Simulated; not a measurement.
**BN (singlet): the correlation ladder at distance B1–N2 = 1.755 Å, 6-31G**

How much of the correlation energy of BN (singlet) does each wave-function method recover here?

Method: 6-31G, core rule «outside noble gas», up to 2 orbitals frozen; program: unnamed code, Gaussian basis.

To be run: UHF; CCSD(T) on RHF; CCSD(T) on UHF; BCCD(T) on RHF; CISD; CCSDT(Q) on RHF; CCSDT(Q) on UHF; CISDTQ; CCSDTQ on RHF; CCSDTQ on UHF; CASSCF and MRCISD+Q, 2 electrons in 2 orbitals; CASSCF and NEVPT2, 2 electrons in 2 orbitals; CASSCF and MRCISD+Q, 8 electrons in 8 orbitals; CASSCF and NEVPT2, 8 electrons in 8 orbitals; Full CI; Full CI in the symmetry of the determinant.

23 further runs of the same task are left out: 2 for a known fault of the program, 16 that didn't finish, 5 set aside as unsound or not needed.

### Step 1. What is computed

The geometry derives from a PBE0/def2-TZVP stationary point (not a proven minimum). One bond is set to the value named and the two fragments are kept rigid.

2 atoms, charge 0, spin multiplicity 1.

Atoms are counted from 1 here; the program's logs count them from 0.

No contacts short enough for the rule that draws bonds.

In the tables R marks a restricted determinant and U an unrestricted one; 'pair' is the active space of 2 electrons in 2 orbitals; 'valence' is the active space of 8 electrons in 8 orbitals; energies count from the table's Hartree-Fock row.

### Step 2. UHF

in.yaml reads:

```yaml
crystal:
  periodic: [false, false, false]
  atoms:
    - {symbol: B, position_ang: [0.000000, 0.000000, 0.000000]}
    - {symbol: N, position_ang: [0.000000, 0.000000, 1.755000]}
basis:
  gaussian: {orbitals: 6-31G}
magnetization: {spin_polarized: true, initial_magnetization: 0}
hamiltonian: {xc: hf}
output: {orbitals: {seedname: orbitals}}
```

The run is started by

```
> dft run in.yaml --threads 1 --pin off --events-out ev --progress --plain --max-ram 2393MiB
```

Output:

```text
Functional definition: HF
  name "HF"
  cite "Fock, Z. Phys. 61, 126 (1930) doi:10.1007/BF01340294"
  parent pbe
  exchange = exact_x
  correlation = 0
258 factors; integrals over basis functions are off by at most 1.2e-4 eV
mean field evaluation 1: about -2137.2371 eV, gradient 2.8e1 eV
mean field evaluation 2: about -2137.2380 eV, gradient 2.8e1 eV
mean field evaluation 4: about -2142.9486 eV, gradient 3.3e0 eV
mean field evaluation 8: about -2143.1716 eV, gradient 2.5e-1 eV
mean field evaluation 16: about -2143.5199 eV, gradient 2.2e0 eV
mean field evaluation 32: about -2146.7220 eV, gradient 3.8e-4 eV
mean field evaluation 64: about -2146.1114 eV, gradient 9.6e-1 eV
mean field evaluation 96: about -2145.0237 eV, gradient 4.2e0 eV
mean field evaluation 128: about -2145.5441 eV, gradient 4.8e0 eV
mean field evaluation 160: about -2145.8442 eV, gradient 3.0e0 eV
mean field evaluation 192: about -2146.6131 eV, gradient 1.4e-4 eV
mean field evaluation 224: about -2145.6547 eV, gradient 1.5e0 eV
mean field evaluation 256: about -2145.1573 eV, gradient 2.0e0 eV
mean field evaluation 288: about -2142.0996 eV, gradient 1.5e1 eV
mean field -2146.98934920 eV, -78.9004033013 hartree, gradient 1.8e-6 eV, S^2 1.842237; 15 other end points of the search recorded, 0 dependent functions left out
reference -2146.98934920 eV, -78.9004033013 hartree; 6, 6 occupied and 12, 12 virtual orbitals, 258 factors
Total energy: -2146.98934920 eV, -78.9004033013 hartree
```

It took 0.3 s on 1 thread of Arm Neoverse V2, shared host.

From the report: ⟨S²⟩ of the determinant 1.842 (pure singlet: 0.00). The determinant is far from a pure spin state, so its energy mixes those of several spin states (harmless only where they are near-degenerate, as at dissociation).

The unrestricted solution breaks the spin symmetry, so the restricted determinant is unstable here.

### Step 3. CCSD(T) on RHF

in.yaml reads:

```yaml
crystal:
  periodic: [false, false, false]
  atoms:
    - {symbol: B, position_ang: [0.000000, 0.000000, 0.000000]}
    - {symbol: N, position_ang: [0.000000, 0.000000, 1.755000]}
basis:
  gaussian: {orbitals: 6-31G}
magnetization: {spin_polarized: false}
correlation: {method: ccsd_t, electrons: outside_noble_gas}
```

Same command.

Output, shortened:

```text
Functional definition: HF
  name "HF"
  cite "Fock, Z. Phys. 61, 126 (1930) doi:10.1007/BF01340294"
  parent pbe
[...]
258 factors; integrals over basis functions are off by at most 1.2e-4 eV
[...]
mean field -2144.98426315 eV, -78.8267177483 hartree, gradient 2.5e-6 eV, S^2 0.000000; 11 other end points of the search recorded, 0 dependent functions left out; unrestricted orbitals would lower it
[...]
determinant -2144.98426315 eV, -78.8267177483 hartree, with singles and doubles -2149.06395355 eV, -78.9766436049 hartree
determinant -2143.17372870 eV, -78.7601818345 hartree, with singles and doubles -2149.44702149 eV, -78.9907210924 hartree
determinant -2144.98426315 eV, -78.8267177483 hartree, with singles and doubles -2149.09021255 eV, -78.9776086057 hartree
determinant -2143.17372870 eV, -78.7601818345 hartree, with singles and doubles -2149.47207480 eV, -78.9916417844 hartree
[...]
unrestricted determinant -2146.98934920 eV, -78.9004033013 hartree, S^2 1.8422
2 core orbitals not correlated: weight in the atoms' cores, before any rotation towards them, 1.000 or more for the frozen orbitals, at most 0.000 for the correlated occupied ones
reference -2143.17372870 eV, -78.7601818345 hartree; 4, 4 occupied and 12, 12 virtual orbitals, 258 factors
second order -4.90320810 eV of doubles, -0.00000000 eV of singles
cycle   1  -6.29834943 eV  change   -3.3e-6 eV  update   2.4e-6
perturbative correction -0.74407952 eV, -0.0273444181 hartree
Total energy: -2150.21615765 eV, -79.0189863248 hartree
```

It took 0.57 s on 1 thread of Arm Neoverse V2, shared host.

From the report: correlation -7.0424 eV; T1 0.138; largest double amplitude 0.20.

### Step 4. CCSD(T) on UHF

in.yaml: that of step 3 with these lines changed.

```diff
@@ -7,3 +7,3 @@
   gaussian: {orbitals: 6-31G}
-magnetization: {spin_polarized: false}
+magnetization: {spin_polarized: true, initial_magnetization: 0}
 correlation: {method: ccsd_t, electrons: outside_noble_gas}
```

Launched as before.

Output, shortened:

```text
Functional definition: HF
  name "HF"
  cite "Fock, Z. Phys. 61, 126 (1930) doi:10.1007/BF01340294"
  parent pbe
[...]
258 factors; integrals over basis functions are off by at most 1.2e-4 eV
[...]
mean field -2146.98934920 eV, -78.9004033013 hartree, gradient 2.4e-6 eV, S^2 1.842237; 28 other end points of the search recorded, 0 dependent functions left out
determinant -2146.98934920 eV, -78.9004033013 hartree, with singles and doubles -2150.36495321 eV, -79.0244544608 hartree
determinant -2146.72196849 eV, -78.8905772415 hartree, with singles and doubles -2150.34452579 eV, -79.0237037671 hartree
determinant -2146.72124922 eV, -78.8905508089 hartree, with singles and doubles -2150.34945453 eV, -79.0238848949 hartree
determinant -2146.61311290 eV, -78.8865768725 hartree, with singles and doubles -2150.35841054 eV, -79.0242140221 hartree
determinant -2146.15306869 eV, -78.8696705595 hartree, with singles and doubles -2149.23321829 eV, -78.9828639694 hartree
[...]
determinant -2146.08210363 eV, -78.8670626416 hartree, with singles and doubles -2150.21528063 eV, -79.0189540948 hartree
determinant -2146.03060121 eV, -78.8651699628 hartree, with singles and doubles -2150.40847438 eV, -79.0260538341 hartree
2 core orbitals not correlated: weight in the atoms' cores, before any rotation towards them, 1.000 or more for the frozen orbitals, at most 0.000 for the correlated occupied ones
reference -2146.61311290 eV, -78.8865768725 hartree; 4, 4 occupied and 12, 12 virtual orbitals, 258 factors
second order -2.64990623 eV of doubles, -0.00000000 eV of singles
cycle   1  -3.95214754 eV  change    4.2e-7 eV  update   1.6e-6
perturbative correction -0.30423225 eV, -0.0111803290 hartree
WARN: in the space of 8 natural orbitals, full CI finds another state of this spin 0.868 eV below this run's state, or below the method's energy where it doesn't find this run's state
WARN: the results are in doubt because among natural orbitals full CI differs from the method by +1.545 eV
Total energy: -2150.86949269 eV, -79.0429959447 hartree
In doubt: among natural orbitals full CI differs from the method by +1.545 eV
```

Run time: 2.3 s. Hardware: 1 thread of Arm Neoverse V2, shared host.

From the report: ⟨S²⟩ of the determinant 1.000 (pure singlet: 0.00); correlation -4.2564 eV; T1 0.021; largest double amplitude 0.27. The determinant is far from a pure spin state, so its energy mixes those of several spin states (harmless only where they are near-degenerate, as at dissociation). The program marks this result as in doubt; its last lines say why.

### Step 5. BCCD(T) on RHF

in.yaml reads:

```yaml
crystal:
  periodic: [false, false, false]
  atoms:
    - {symbol: B, position_ang: [0.000000, 0.000000, 0.000000]}
    - {symbol: N, position_ang: [0.000000, 0.000000, 1.755000]}
basis:
  gaussian: {orbitals: 6-31G}
magnetization: {spin_polarized: false}
correlation: {method: bccd_t, electrons: outside_noble_gas}
```

The command is unchanged.

Output, shortened:

```text
Functional definition: HF
  name "HF"
  cite "Fock, Z. Phys. 61, 126 (1930) doi:10.1007/BF01340294"
  parent pbe
[...]
258 factors; integrals over basis functions are off by at most 1.2e-4 eV
[...]
mean field -2144.98426315 eV, -78.8267177483 hartree, gradient 2.5e-6 eV, S^2 0.000000; 11 other end points of the search recorded, 0 dependent functions left out; unrestricted orbitals would lower it
[...]
determinant -2144.98426315 eV, -78.8267177483 hartree, with singles and doubles -2149.06395355 eV, -78.9766436049 hartree
determinant -2143.17372870 eV, -78.7601818345 hartree, with singles and doubles -2149.44702149 eV, -78.9907210924 hartree
determinant -2144.98426315 eV, -78.8267177483 hartree, with singles and doubles -2149.09021255 eV, -78.9776086057 hartree
determinant -2143.17372870 eV, -78.7601818345 hartree, with singles and doubles -2149.47207480 eV, -78.9916417844 hartree
[...]
unrestricted determinant -2146.98934920 eV, -78.9004033013 hartree, S^2 1.8422
2 core orbitals not correlated: weight in the atoms' cores, before any rotation towards them, 1.000 or more for the frozen orbitals, at most 0.000 for the correlated occupied ones
reference -2143.17372870 eV, -78.7601818345 hartree; 4, 4 occupied and 12, 12 virtual orbitals, 258 factors
second order -4.90320810 eV of doubles, -0.00000000 eV of singles
cycle   1  -5.12057893 eV  change     1.2e0 eV  update   1.7e-1
[...]
cycle  17  -5.97705052 eV  change   -2.8e-7 eV  update   1.0e-6
perturbative correction -1.02784964 eV, -0.0377727774 hartree
Total energy: -2150.17862886 eV, -79.0176071673 hartree
```

It took 0.66 s on 1 thread of Arm Neoverse V2, shared host.

From the report: correlation -7.0049 eV; largest double amplitude 0.21.

### Step 6. CISD

in.yaml reads:

```yaml
crystal:
  periodic: [false, false, false]
  atoms:
    - {symbol: B, position_ang: [0.000000, 0.000000, 0.000000]}
    - {symbol: N, position_ang: [0.000000, 0.000000, 1.755000]}
basis:
  gaussian: {orbitals: 6-31G}
correlation: {active_space: {ras: {orbitals: [4, 0, 12], electrons: 8, max_holes: 2, max_particles: 2}, fixed_orbitals: true}}
```

Same command.

Output:

```text
Functional definition: HF
  name "HF"
  cite "Fock, Z. Phys. 61, 126 (1930) doi:10.1007/BF01340294"
  parent pbe
  exchange = exact_x
  correlation = 0
258 factors; integrals over basis functions are off by at most 1.2e-4 eV
mean field evaluation 1: about -2137.2371 eV, gradient 3.9e1 eV
mean field evaluation 2: about -2137.2380 eV, gradient 3.9e1 eV
mean field evaluation 4: about -2142.9486 eV, gradient 4.6e0 eV
mean field evaluation 8: about -2143.1739 eV, gradient 9.3e-2 eV
mean field evaluation 16: about -2144.1541 eV, gradient 2.7e0 eV
mean field evaluation 32: about -2143.1737 eV, gradient 3.3e-4 eV
mean field evaluation 64: about -2144.9843 eV, gradient 2.7e-4 eV
mean field evaluation 96: about -2137.0113 eV, gradient 4.1e1 eV
mean field evaluation 128: about -2143.1737 eV, gradient 4.1e-4 eV
mean field -2144.98426315 eV, -78.8267177483 hartree, gradient 2.5e-6 eV, S^2 0.000000; 11 other end points of the search recorded, 0 dependent functions left out
reference -2144.98426315 eV, -78.8267177483 hartree; 6, 6 occupied and 12, 12 virtual orbitals, 258 factors
state -2148.76632336 eV, -78.9657058973 hartree
Total energy: -2148.76632336 eV, -78.9657058973 hartree
```

Run time: 0.24 s. Hardware: 1 thread of Arm Neoverse V2, shared host.

From the report: 921 determinants.

### Step 7. CCSDT(Q) on RHF

in.yaml reads:

```yaml
crystal:
  periodic: [false, false, false]
  atoms:
    - {symbol: B, position_ang: [0.000000, 0.000000, 0.000000]}
    - {symbol: N, position_ang: [0.000000, 0.000000, 1.755000]}
basis:
  gaussian: {orbitals: 6-31G}
magnetization: {spin_polarized: false}
correlation: {method: ccsdt_q, electrons: outside_noble_gas}
```

Same command.

Output, shortened:

```text
Functional definition: HF
  name "HF"
  cite "Fock, Z. Phys. 61, 126 (1930) doi:10.1007/BF01340294"
  parent pbe
[...]
405 factors; integrals over basis functions are off by at most 1.1e-7 eV
[...]
mean field -2144.98427473 eV, -78.8267181737 hartree, gradient 2.5e-6 eV, S^2 0.000000; 11 other end points of the search recorded, 0 dependent functions left out; unrestricted orbitals would lower it
determinant -2144.98427473 eV, -78.8267181737 hartree, with singles and doubles -2149.06398073 eV, -78.9766446039 hartree
determinant -2143.17378771 eV, -78.7601840028 hartree, with singles and doubles -2149.44710235 eV, -78.9907240639 hartree
determinant -2144.98427473 eV, -78.8267181737 hartree, with singles and doubles -2149.09023920 eV, -78.9776095849 hartree
determinant -2143.17378771 eV, -78.7601840028 hartree, with singles and doubles -2149.47214869 eV, -78.9916444997 hartree
[...]
unrestricted determinant -2146.98937712 eV, -78.9004043277 hartree, S^2 1.8422
2 core orbitals not correlated: weight in the atoms' cores, before any rotation towards them, 1.000 or more for the frozen orbitals, at most 0.000 for the correlated occupied ones
reference -2143.17378771 eV, -78.7601840028 hartree; 4, 4 occupied and 12, 12 virtual orbitals, 405 factors
second order -4.90326616 eV of doubles, -0.00000000 eV of singles
cycle   1  -4.60587436 eV  change    3.0e-1 eV  update   2.8e-1
[...]
cycle  26  -6.98284805 eV  change    5.0e-7 eV  update   2.7e-7
perturbative correction -0.22805561 eV, -0.0083808890 hartree
WARN: the results are in doubt because among natural orbitals full CI differs from the method by +0.139 eV
Total energy: -2150.38469137 eV, -79.0251798246 hartree
In doubt: among natural orbitals full CI differs from the method by +0.139 eV
```

Wall time 0.96 s (1 thread of Arm Neoverse V2, shared host).

From the report: correlation -7.2109 eV; T1 0.143; largest double amplitude 0.27. The program marks this result as in doubt; its last lines say why.

### Step 8. CCSDT(Q) on UHF

in.yaml: that of step 7 with these lines changed.

```diff
@@ -7,3 +7,3 @@
   gaussian: {orbitals: 6-31G}
-magnetization: {spin_polarized: false}
+magnetization: {spin_polarized: true, initial_magnetization: 0}
 correlation: {method: ccsdt_q, electrons: outside_noble_gas}
```

Same command.

Output, shortened:

```text
Functional definition: HF
  name "HF"
  cite "Fock, Z. Phys. 61, 126 (1930) doi:10.1007/BF01340294"
  parent pbe
[...]
405 factors; integrals over basis functions are off by at most 1.1e-7 eV
[...]
mean field -2146.98937712 eV, -78.9004043277 hartree, gradient 2.8e-6 eV, S^2 1.842231; 26 other end points of the search recorded, 0 dependent functions left out
determinant -2146.98937712 eV, -78.9004043277 hartree, with singles and doubles -2150.36499457 eV, -79.0244559807 hartree
determinant -2146.72199251 eV, -78.8905781243 hartree, with singles and doubles -2150.34454524 eV, -79.0237044818 hartree
determinant -2146.72127312 eV, -78.8905516873 hartree, with singles and doubles -2150.34947425 eV, -79.0238856195 hartree
determinant -2146.61312626 eV, -78.8865773634 hartree, with singles and doubles -2150.35842077 eV, -79.0242143980 hartree
determinant -2146.15310967 eV, -78.8696720657 hartree, with singles and doubles -2149.23327637 eV, -78.9828661038 hartree
[...]
determinant -2146.08215436 eV, -78.8670645061 hartree, with singles and doubles -2150.21533663 eV, -79.0189561529 hartree
determinant -2146.03065109 eV, -78.8651717959 hartree, with singles and doubles -2150.40852856 eV, -79.0260558255 hartree
2 core orbitals not correlated: weight in the atoms' cores, before any rotation towards them, 1.000 or more for the frozen orbitals, at most 0.000 for the correlated occupied ones
reference -2146.61312626 eV, -78.8865773634 hartree; 4, 4 occupied and 12, 12 virtual orbitals, 405 factors
second order -2.64992681 eV of doubles, -0.00000000 eV of singles
cycle   1  -3.12408188 eV  change   -4.7e-1 eV  update   9.7e-2
[...]
cycle  29  -4.43045044 eV  change   -1.1e-7 eV  update   4.0e-7
perturbative correction -0.03549716 eV, -0.0013044966 hartree
WARN: in the space of 8 natural orbitals, full CI finds another state of this spin 0.908 eV below this run's state, or below the method's energy where it doesn't find this run's state
WARN: the results are in doubt because among natural orbitals full CI differs from the method by +1.628 eV
Total energy: -2151.07907387 eV, -79.0506979108 hartree
In doubt: among natural orbitals full CI differs from the method by +1.628 eV
```

Run time: 4.3 s. Hardware: 1 thread of Arm Neoverse V2, shared host.

From the report: ⟨S²⟩ of the determinant 1.000 (pure singlet: 0.00); correlation -4.4659 eV; T1 0.018; largest double amplitude 0.55. The determinant is far from a pure spin state, so its energy mixes those of several spin states (harmless only where they are near-degenerate, as at dissociation). Mind the lines of doubt at the end of the log.

### Step 9. CISDTQ

in.yaml reads:

```yaml
crystal:
  periodic: [false, false, false]
  atoms:
    - {symbol: B, position_ang: [0.000000, 0.000000, 0.000000]}
    - {symbol: N, position_ang: [0.000000, 0.000000, 1.755000]}
basis:
  gaussian: {orbitals: 6-31G}
correlation: {active_space: {ras: {orbitals: [4, 0, 12], electrons: 8, max_holes: 4, max_particles: 4}, fixed_orbitals: true}}
```

Same command.

Output:

```text
Functional definition: HF
  name "HF"
  cite "Fock, Z. Phys. 61, 126 (1930) doi:10.1007/BF01340294"
  parent pbe
  exchange = exact_x
  correlation = 0
258 factors; integrals over basis functions are off by at most 1.2e-4 eV
mean field evaluation 1: about -2137.2371 eV, gradient 3.9e1 eV
mean field evaluation 2: about -2137.2380 eV, gradient 3.9e1 eV
mean field evaluation 4: about -2142.9486 eV, gradient 4.6e0 eV
mean field evaluation 8: about -2143.1739 eV, gradient 9.3e-2 eV
mean field evaluation 16: about -2144.1541 eV, gradient 2.7e0 eV
mean field evaluation 32: about -2143.1737 eV, gradient 3.3e-4 eV
mean field evaluation 64: about -2144.9843 eV, gradient 2.7e-4 eV
mean field evaluation 96: about -2137.0113 eV, gradient 4.1e1 eV
mean field evaluation 128: about -2143.1737 eV, gradient 4.1e-4 eV
mean field -2144.98426315 eV, -78.8267177483 hartree, gradient 2.5e-6 eV, S^2 0.000000; 11 other end points of the search recorded, 0 dependent functions left out
reference -2144.98426315 eV, -78.8267177483 hartree; 6, 6 occupied and 12, 12 virtual orbitals, 258 factors
state -2150.34581292 eV, -79.0237510682 hartree
Total energy: -2150.34581292 eV, -79.0237510682 hartree
```

Wall time 1.3 s (1 thread of Arm Neoverse V2, shared host).

From the report: 71,520 determinants.

### Step 10. CCSDTQ on RHF

in.yaml reads:

```yaml
crystal:
  periodic: [false, false, false]
  atoms:
    - {symbol: B, position_ang: [0.000000, 0.000000, 0.000000]}
    - {symbol: N, position_ang: [0.000000, 0.000000, 1.755000]}
basis:
  gaussian: {orbitals: 6-31G}
magnetization: {spin_polarized: false}
correlation: {method: ccsdtq, electrons: outside_noble_gas}
```

Same command.

Output, shortened:

```text
Functional definition: HF
  name "HF"
  cite "Fock, Z. Phys. 61, 126 (1930) doi:10.1007/BF01340294"
  parent pbe
[...]
405 factors; integrals over basis functions are off by at most 1.1e-7 eV
[...]
mean field -2144.98427473 eV, -78.8267181737 hartree, gradient 2.5e-6 eV, S^2 0.000000; 11 other end points of the search recorded, 0 dependent functions left out; unrestricted orbitals would lower it
determinant -2144.98427473 eV, -78.8267181737 hartree, with singles and doubles -2149.06398073 eV, -78.9766446039 hartree
determinant -2143.17378771 eV, -78.7601840028 hartree, with singles and doubles -2149.44710235 eV, -78.9907240639 hartree
determinant -2144.98427473 eV, -78.8267181737 hartree, with singles and doubles -2149.09023920 eV, -78.9776095849 hartree
determinant -2143.17378771 eV, -78.7601840028 hartree, with singles and doubles -2149.47214869 eV, -78.9916444997 hartree
[...]
unrestricted determinant -2146.98937712 eV, -78.9004043277 hartree, S^2 1.8422
2 core orbitals not correlated: weight in the atoms' cores, before any rotation towards them, 1.000 or more for the frozen orbitals, at most 0.000 for the correlated occupied ones
reference -2143.17378771 eV, -78.7601840028 hartree; 4, 4 occupied and 12, 12 virtual orbitals, 405 factors
second order -4.90326616 eV of doubles, -0.00000000 eV of singles
cycle   1  -4.60587346 eV  change    3.0e-1 eV  update   2.8e-1
[...]
cycle  31  -7.01717892 eV  change    1.6e-8 eV  update   3.6e-7
Total energy: -2150.19096662 eV, -79.0180605716 hartree
```

Run time: 4.3 s. Hardware: 1 thread of Arm Neoverse V2, shared host.

From the report: correlation -7.0172 eV; T1 0.139; largest double amplitude 0.27.

[end of part 1 of 2]
